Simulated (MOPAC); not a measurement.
Job for MOPAC: PM6 on LiCl, a point of a bond scan (R = 2.420 Å).

```
PM6 1SCF PRECISE CHARGE=0 THREADS=1
ClLi

Li    -0.00000000 1    -0.00000000 1    -1.71432359 1
Cl     0.00000000 1     0.00000000 1     0.70589795 1
```

Program output:

```
*******************************************************************************
 **                                                                           **
 **                              MOPAC v23.2.5                                **
 **                                                                           **
 *******************************************************************************
 ** MOPAC's Digital Object Identifier: https://doi.org/10.5281/zenodo.6511958 **
 **                                                                           **
 ** Please cite the open-source release paper for use of this MOPAC version:  **
 ** J. E. Moussa and J. J. P. Stewart (2026)                                  **
 ** MOPAC: An open-source semiempirical molecular orbital program             **
 ** J. Open Source Softw., 11(119), 8025, https://doi.org/10.21105/joss.08025 **
 *******************************************************************************

                              PM6 CALCULATION RESULTS

 *******************************************************************************
 *  PM6        - The PM6 Hamiltonian to be used
 *
 *
 *
 *                 CHARGE ON SYSTEM = 0
 *
 *
 *
 *  PRECISE    - TIGHTER CRITERIA TO BE USED
 *  1SCF       - DO 1 SCF AND THEN STOP
 *  THREADS=1  - MULTI-THREADING NOT USED
 *  T=         - A TIME OF 172800.0 SECONDS REQUESTED
 *  DUMP=N     - RESTART FILE WRITTEN EVERY 7200.0 SECONDS REQUESTED
 *******************************************************************************
PM6 1SCF PRECISE CHARGE=0 THREADS=1
 ClLi

   ATOM   CHEMICAL          X               Y               Z
  NUMBER   SYMBOL      (ANGSTROMS)     (ANGSTROMS)     (ANGSTROMS)

     1      Li         -0.00000000  *  -0.00000000  *  -1.71432359  *
     2      Cl          0.00000000  *   0.00000000  *   0.70589795  *



          CARTESIAN COORDINATES

    NO.       ATOM           X           Y           Z

     1        Li         -0.0000     -0.0000     -1.7143
     2        Cl          0.0000      0.0000      0.7059

 General Reference for PM6:
 "Optimization of Parameters for Semiempirical Methods V: Modification of NDDO Approximations
 and Application to 70 Elements", J. J. P. Stewart, J. Mol. Mod., 13, 1173-1213 (2007)
 URL: https://link.springer.com/article/10.1007/s00894-007-0233-4

           Empirical Formula: Li Cl  =     2 atoms



      MOLECULAR POINT GROUP   :   C*v


      RHF CALCULATION, NO. OF DOUBLY OCCUPIED LEVELS = 4


 -------------------------------------------------------------------------------
 PM6 1SCF PRECISE CHARGE=0 THREADS=1
 ClLi



     1SCF WAS SPECIFIED, SO BFGS WAS NOT USED
     SCF FIELD WAS ACHIEVED


                              PM6 CALCULATION
                                                       MOPAC v23.2.5 Linux




          FINAL HEAT OF FORMATION =        -44.97336 KCAL/MOL =    -188.16852 KJ/MOL


          COSMO AREA              =         85.85 SQUARE ANGSTROMS
          COSMO VOLUME            =         68.78 CUBIC ANGSTROMS

          IONIZATION POTENTIAL    =          9.307304 EV
          HOMO LUMO ENERGIES (EV) =         -9.307  1.244
          NO. OF FILLED LEVELS    =          4
          MOLECULAR WEIGHT        =         42.3930         POINT GROUP:  C*v

          MOLECULAR DIMENSIONS (Angstroms)

            Atom       Atom       Distance
           Cl     2   Li     1     2.42022
           Cl     2   Li     1     0.00000
           Li     1   Cl     2     0.00000


          SCF CALCULATIONS        =          1





   ATOM   CHEMICAL          X               Y               Z
  NUMBER   SYMBOL      (ANGSTROMS)     (ANGSTROMS)     (ANGSTROMS)

     1      Li         -0.00000000  *  -0.00000000  *  -1.71432359  *
     2      Cl          0.00000000  *   0.00000000  *   0.70589795  *

                             CARTESIAN COORDINATES

   1   Li       -0.000000000    -0.000000000    -1.714323590
   2   Cl        0.000000000     0.000000000     0.705897950


           Empirical Formula: Li Cl  =     2 atoms



      MOLECULAR POINT GROUP   :   C*v


                  EIGENVALUES
 -25.58247  -9.90324  -9.30730  -9.30730   1.24445   4.15705   4.15705   4.31268
  99.96783 100.16068 100.16068 100.77376 100.77376


              NET ATOMIC CHARGES AND DIPOLE CONTRIBUTIONS

  ATOM NO.   TYPE          CHARGE      No. of ELECS.   s-Pop       p-Pop       d-Pop
    1         Li           0.871934        0.1281     0.12339     0.00468
    2         Cl          -0.871934        7.8719     1.99946     5.87211     0.00036
 DIPOLE           X         Y         Z       TOTAL
 POINT-CHG.     0.000     0.000   -10.136    10.136
 HYBRID        -0.000    -0.000     0.104     0.104
 SUM           -0.000    -0.000   -10.032    10.032


          ATOMIC ORBITAL ELECTRON POPULATIONS

     Atom    s        px        py        pz      x^2-y^2     xz        z^2       yz        xy
    1 Li   0.12339   0.00013   0.00013   0.00442
    2 Cl   1.99946   1.99979   1.99979   1.87253   0.00000   0.00008   0.00020   0.00008   0.00000

 **********************
 *                    *
 * JOB ENDED NORMALLY *
 *                    *
 **********************




 == MOPAC DONE ==
```

The run finished.

Cost: roughly 0.020 core-seconds.
